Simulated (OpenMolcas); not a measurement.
# B86PBE/ANO-RCC-VDZP (DKH2) run of C3H5Cl (SMILES C/C=C/Cl)

Aim: the vertical singlet–triplet gap of C3H5Cl at B86PBE/ANO-RCC-VDZP (DKH2), from 2 runs. 

The calculation is run with OpenMolcas 26.06.

**Experimental background.**

NIST CCCBDB quotes, for the gas: dipole moment 1.97 D.

The results are compared with them further down.

## 1. Starting point

C3H5Cl has 9 atoms, charge 0, and is taken as a singlet. SMILES: `C/C=C/Cl`. The shape is that of a PBE0-D4/def2-TZVP optimisation.

Bond lengths: C1–C2 1.489 Å, C2–C3 1.323 Å, C3–Cl4 1.723 Å, C1–H5 1.094 Å, C1–H6 1.091 Å, C1–H7 1.094 Å, C2–H8 1.086 Å, C3–H9 1.083 Å. Some angles: C1–C2–C3 123.3°, C2–C3–Cl4 123.4°, C1–C2–H8 117.8°, C3–C2–H8 118.8°, C2–C1–H5 110.9°, C2–C1–H6 111.7°, C2–C1–H7 110.9°, C2–C3–H9 123.5°, Cl4–C3–H9 113.2°, H5–C1–H6 108.2°.

## 2. Energy and gradient at B86PBE/ANO-RCC-VDZP (DKH2)

Input file job.input:

```
&GATEWAY
Coord
9
angstrom
C        0.174030       1.081720      -0.481760
C        0.079560      -0.394680      -0.311190
C       -0.271700      -0.974230       0.824660
Cl      -0.380880      -2.682470       1.023190
H       -0.499480       1.426620      -1.272190
H       -0.080490       1.611010       0.438130
H        1.185800       1.376040      -0.776810
H        0.312930      -1.019920      -1.168380
H       -0.519780      -0.424080       1.724330
Basis=ANO-RCC-VDZP
Group=NoSym
&SEWARD
GridInput
Grid=Fine
End of Grid
&SCF
KSDFT=B86PBE
PrOrbitals=0
&ALASKA
```

Started as:

```console
$ export MOLCAS_MEM=1860
$ pymolcas job.input > job.log
```

The log of the run:

```text
--- Start Module: gateway ---
[...]
--- Stop Module: gateway /rc=_RC_ALL_IS_WELL_ ---
[...]
      Basis functions           85
[...]
--- Start Module: scf ---
[...]
       Convergence after  13 Iterations
[...]
::    Total KS-DFT energy                            -579.0123603544
[...]
      Total spin, S                                     0.0000000000
[...]
      Total electronic charge=   40.000000
      Total            charge=   -0.000000
[...]
      Dipole Moment (debye):
      Origin of the operator (angstrom)=   -0.1728   -1.2401    0.4618
                   X=  2.0886E-01               Y=  1.8036E+00               Z= -5.2682E-01           Total=  1.8906E+00
      Quadrupole Moment (debye*angstrom):
[...]
--- Stop Module: scf /rc=_RC_ALL_IS_WELL_ ---
[...]
--- Start Module: alaska ---
[...]
 *              Molecular gradients               *
 **************************************************
  Irreducible representation: a
 ------------------------------------------------------------------------------------------
                              X                       Y                       Z
 ------------------------------------------------------------------------------------------
  C1                5.83584052080699E-05    4.17984440739261E-04   -1.16614914552393E-04
  C2               -3.25724772277436E-03   -4.79209311150930E-03    1.05516004554058E-02
  C3                2.66510891413829E-03   -1.19806302349268E-03   -9.20103426253505E-03
  CL4               1.14427649919668E-03    1.40157016223981E-02   -2.45006146675220E-03
  H5                3.73049475802656E-03   -2.70290759294833E-03    4.80332892220092E-03
  H6                1.39787371333289E-03   -3.69693231067947E-03   -5.13390996163610E-03
  H7               -5.87585483075914E-03   -2.40885069704722E-03    1.97612504123335E-03
  H8               -1.42299759309128E-03    3.21131737043734E-03    5.16864718825527E-03
[...]
--- Stop Module: alaska /rc=_RC_ALL_IS_WELL_ ---
[...]
```

It took 78 s on 1 thread of Arm Neoverse V1, shared host; peak memory 0.51 GiB.

## 3. The triplet

Input file job.inp:

```
&GATEWAY
Coord
9
angstrom
C        0.174030       1.081720      -0.481760
C        0.079560      -0.394680      -0.311190
C       -0.271700      -0.974230       0.824660
Cl      -0.380880      -2.682470       1.023190
H       -0.499480       1.426620      -1.272190
H       -0.080490       1.611010       0.438130
H        1.185800       1.376040      -0.776810
H        0.312930      -1.019920      -1.168380
H       -0.519780      -0.424080       1.724330
Basis
ANO-RCC-VDZP
Group
NoSym
&SEWARD
GridInput
Grid=Fine
End of Grid
&SCF
UHF
Spin
3
KSDFT
B86PBE
PrOrbitals
0
&ALASKA
```

Started as:

```console
$ export MOLCAS_MEM=1860
$ pymolcas job.inp > job.log
```

The log of the run:

```text
--- Start Module: gateway ---
[...]
--- Stop Module: gateway /rc=_RC_ALL_IS_WELL_ ---
[...]
      Basis functions           85
[...]
--- Start Module: scf ---
[...]
       Convergence after  19 Iterations
[...]
::    Total KS-DFT energy                            -578.8568015466
[...]
      Total spin, S                                     1.0020685693
[...]
      Total electronic charge=   40.000000
      Total            charge=   -0.000000
[...]
      Dipole Moment (debye):
      Origin of the operator (angstrom)=   -0.1728   -1.2401    0.4618
                   X=  1.1641E-01               Y=  1.2442E+00               Z= -2.6939E-01           Total=  1.2784E+00
      Quadrupole Moment (debye*angstrom):
[...]
--- Stop Module: scf /rc=_RC_ALL_IS_WELL_ ---
[...]
--- Start Module: alaska ---
[...]
 *              Molecular gradients               *
 **************************************************
  Irreducible representation: a
 ------------------------------------------------------------------------------------------
                              X                       Y                       Z
 ------------------------------------------------------------------------------------------
  C1                2.22392562345797E-03    1.57697328082218E-02   -5.98757557248897E-03
  C2               -5.11405556056754E-02   -7.34289296869323E-02    1.66478664131744E-01
  C3                5.24053497934122E-02    7.75506312005980E-02   -1.70318334951189E-01
  CL4              -1.37546542425881E-03   -4.25181863790058E-03    4.20998681730556E-03
  H5                5.10708322956788E-03   -6.36887865317792E-03    7.60567330434458E-03
  H6                1.42877731831559E-03   -4.48221829902984E-03   -5.31876084878302E-03
  H7               -8.75229511320885E-03   -5.95634527492517E-03    3.53306599755676E-03
  H8               -1.52754341964290E-03    3.65022011816762E-04    5.25580205627385E-03
[...]
--- Stop Module: alaska /rc=_RC_ALL_IS_WELL_ ---
[...]
```

Wall time 91 s (1 thread of Arm Neoverse V1, shared host); peak memory 0.51 GiB.

## 4. What came out

At B86PBE/ANO-RCC-VDZP (DKH2):

| quantity | value |
| --- | --- |
| singlet: total energy | -579.01236 Eh |
| singlet: dipole moment | 1.89 D |
| singlet: HOMO energy | -5.87 eV |
| singlet: LUMO energy | -0.71 eV |
| singlet: HOMO–LUMO gap | 5.16 eV |
| singlet: largest force on an atom | 0.734 eV/Å |
| triplet: total energy | -578.85680 Eh |
| triplet: dipole moment | 1.28 D |
| triplet: HOMO energy (highest over α and β) | -1.66 eV |
| triplet: ⟨S²⟩ | 2.006 |
| triplet: largest force on an atom | 9.993 eV/Å |
| vertical energy of the triplet above the singlet | 4.233 eV |

At this shape the triplet lies 4.23 eV (98 kcal/mol) above the singlet. The largest force (singlet) is 0.73 eV/Å: the shape isn't a stationary point for this species at this level. At B86PBE/ANO-RCC-VDZP: The measured dipole moment is 1.97 D (NIST CCCBDB); the computed value is 0.08 D (4 %) too low. Mulliken charges (triplet) run from -0.12 on H8 to +0.35 on C1; they depend strongly on the basis.
